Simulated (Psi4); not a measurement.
# SVWN5/aug-cc-pVTZ run of HNC (hydrogen isocyanide)

Aim: the vertical electron affinity of HNC (hydrogen isocyanide) at SVWN5/aug-cc-pVTZ, from 2 runs. 

The results are computed with Psi4 1.11.

3 further runs of the same task are left out: 1 that didn't finish, 2 set aside as unsound or not needed. Runs told in other sessions of the task aren't counted.

**Experimental background.**

NIST CCCBDB quotes, for the gas: dipole moment 3.05 D.

How close the calculation comes is told below.

## (1) Starting point

HNC: 3 atoms, total charge 0, spin state singlet. SMILES: `[C-]#[NH+]`. The coordinates come from a PBE0-D4/def2-TZVP relaxation.

Bond lengths: C1–N2 1.163 Å, N2–H3 0.997 Å. Angles: C1–N2–H3 180.0°.

## (2) The energy at SVWN5/aug-cc-pVTZ

File calc.dat:

```
memory 2.2 GB

molecule {
  0 1
  C     -0.623470     0.883520    -0.241540
  N      0.031410    -0.044070     0.012200
  H      0.592060    -0.839450     0.229340
  symmetry c1
  no_reorient
  no_com
}

set globals {
  basis                aug-cc-pVTZ
  reference            rks
  puream               true
  e_convergence        1e-09
  d_convergence        1e-08
  scf_type             pk
  dft_radial_points    99
  dft_spherical_points 590
}

e_tot, wfn = energy("scf", dft_functional={"name": "SVWN5", "x_functionals": {"LDA_X": {}}, "c_functionals": {"LDA_C_VWN": {}}}, return_wfn=True)
oeprop(wfn, "MAYER_INDICES", "QUADRUPOLE", "DIPOLE")
```

Run with:

```sh
psi4 -n 1 calc.dat calc.out
```

calc.out:

```text
[...]
  Running in c1 symmetry.
[...]
  Nuclear repulsion =   24.287414571477516
[...]
  Multiplicity = 1
[...]
  Nalpha       = 7
  Nbeta        = 7
[...]
    Number of basis functions: 115
[...]
   @RKS iter   1:   -92.39656189491072   -2.43584e-01   6.54205e-03 ADIIS/DIIS
[...]
   @RKS iter  10:   -92.62977273769687   -1.67688e-12   6.47696e-09 DIIS
[...]
    Orbital Energies [Eh]
    ---------------------
    Doubly Occupied:
       1A    -13.912474     2A     -9.845047     3A     -0.874766
       4A     -0.619358     5A     -0.356987     6A     -0.356987
       7A     -0.279257
[...]
  @RKS Final Energy:   -92.62977273769687
   => Energetics <=
    Nuclear Repulsion Energy =             24.2874145714775160
    One-Electron Energy =                -173.3222997361301339
    Two-Electron Energy =                  68.1471629028475547
    DFT Exchange-Correlation Energy =     -11.7420504758918085
    Empirical Dispersion Energy =           0.0000000000000000
    VV10 Nonlocal Energy =                  0.0000000000000000
    Total Energy =                        -92.6297727376968680
[...]
 Multipole Moments:
 ------------------------------------------------------------------------------------
     Multipole            Electronic (a.u.)      Nuclear  (a.u.)        Total (a.u.)
 ------------------------------------------------------------------------------------
 L = 1.  Multiply by 2.5417464519 to convert [e a0] to [Debye]
 Dipole X            :          6.2416219           -5.5348000            0.7068220
 Dipole Y            :         -8.8504865            7.8483727           -1.0021137
 Dipole Z            :          2.4176921           -2.1438943            0.2737978
 Magnitude           :                                                    1.2565009
 L = 2.  Multiply by 1.3450342976 to convert [e a0^2] to [Debye ang]
 Quadrupole XX       :        -18.8709699            9.6052009           -9.2657690
 Quadrupole XY       :         13.8715767          -13.6121268            0.2594499
[...]
```

Run time: 6 s. Hardware: 1 thread of Intel Xeon 6975P-C (Granite Rapids), shared host; peak memory 0.7 GiB.

## (3) The doublet anion: energy and gradient at USVWN5/aug-cc-pVTZ

File calc.inp:

```
memory 2.2 GB

molecule geom {
  -1 2
  C     -0.623470     0.883520    -0.241540
  N      0.031410    -0.044070     0.012200
  H      0.592060    -0.839450     0.229340
  symmetry c1
  no_reorient
  no_com
}

set {
  basis aug-cc-pVTZ
  reference uks
  puream true
  e_convergence 1e-09
  d_convergence 1e-08
  scf_type pk
  dft_radial_points 99
  dft_spherical_points 590
  maxiter 100
}

energy_value, wavefunction = gradient("scf", dft_functional={"name": "SVWN5", "x_functionals": {"LDA_X": {}}, "c_functionals": {"LDA_C_VWN": {}}}, return_wfn=True)
oeprop(wavefunction, "QUADRUPOLE", "LOWDIN_CHARGES", "MULLIKEN_CHARGES")
```

Run with:

```sh
psi4 -i calc.inp -o calc.out -n 1
```

calc.out, shortened:

```text
[...]
  Running in c1 symmetry.
[...]
  Nuclear repulsion =   24.287414571477516
[...]
  Multiplicity = 2
[...]
  Nalpha       = 8
  Nbeta        = 7
[...]
    Number of basis functions: 115
[...]
   @UKS iter   1:   -92.00046140104324    1.52517e-01   8.94863e-03 ADIIS/DIIS
[...]
   @UKS iter  13:   -92.61850767615411   -9.26548e-12   6.16525e-09 DIIS
[...]
   @S^2 Observed:                7.500648561E-01
[...]
  @UKS Final Energy:   -92.61850767615411
   => Energetics <=
    Nuclear Repulsion Energy =             24.2874145714775160
    One-Electron Energy =                -175.2584994531648022
    Two-Electron Energy =                  70.1786715415261142
    DFT Exchange-Correlation Energy =     -11.8260943359929271
    Empirical Dispersion Energy =           0.0000000000000000
    VV10 Nonlocal Energy =                  0.0000000000000000
    Total Energy =                        -92.6185076761541097
  UHF NO Occupations:
  HONO-2 :    6  A 1.9999901
  HONO-1 :    7  A 1.9999880
[...]
  -Total Gradient:
     Atom            X                  Y                   Z
    ------   -----------------  -----------------  -----------------
       1        0.001446093135    -0.002065832868     0.000559055633
       2        0.012704198277    -0.017988329199     0.004922816692
       3       -0.014155502259     0.020061554910    -0.005483890464
[...]
 Multipole Moments:
 ------------------------------------------------------------------------------------
     Multipole            Electronic (a.u.)      Nuclear  (a.u.)        Total (a.u.)
 ------------------------------------------------------------------------------------
 L = 1.  Multiply by 2.5417464519 to convert [e a0] to [Debye]
 Dipole X            :          4.0048738           -5.5348000           -1.5299262
 Dipole Y            :         -5.6777609            7.8483727            2.1706118
 Dipole Z            :          1.5513634           -2.1438943           -0.5925308
 Magnitude           :                                                    2.7209047
 L = 2.  Multiply by 1.3450342976 to convert [e a0^2] to [Debye ang]
 Quadrupole XX       :        -39.4359695            9.6052009          -29.8307686
 Quadrupole XY       :         20.6701256          -13.6121268            7.0579988
[...]
  Mulliken Charges: (a.u.)
   Center  Symbol    Alpha    Beta     Spin     Total
[...]
```

Run time: 16 s. Hardware: 1 thread of Intel Xeon 6975P-C (Granite Rapids), shared host; peak memory 0.71 GiB.

## (4) Summary of results

At SVWN5/aug-cc-pVTZ:

| quantity | value |
| --- | --- |
| singlet HNC: total energy | -92.62977 Eh |
| singlet HNC: dipole moment | 3.19 D |
| singlet HNC: HOMO energy | -7.60 eV |
| singlet HNC: LUMO energy | -1.11 eV |
| singlet HNC: HOMO–LUMO gap | 6.49 eV |
| doublet anion: total energy | -92.61851 Eh |
| doublet anion: HOMO energy (highest over α and β) | 1.74 eV |
| doublet anion: LUMO energy (lowest over α and β) | 2.25 eV |
| doublet anion: ⟨S²⟩ | 0.750 |
| doublet anion: largest force on an atom | 1.294 eV/Å |
| vertical electron affinity (to the doublet anion) | -0.307 eV |

In words: The anion lies 0.31 eV (29.6 kJ/mol) above the neutral: the electron isn't bound at this level, and such a value depends on the basis. With no_com the log's rotational constants are taken about the origin, not the centre of mass, so they aren't the molecule's. At SVWN5/aug-cc-pVTZ: Experiment gives 3.05 D for the dipole moment (NIST CCCBDB), so the computed value is 0.14 D (5 %) too high. The HOMO (doublet anion) lies at positive energy, 1.74 eV, from the functional's self-interaction, a short basis or an electron that isn't bound; only total energies against the neutral tell.
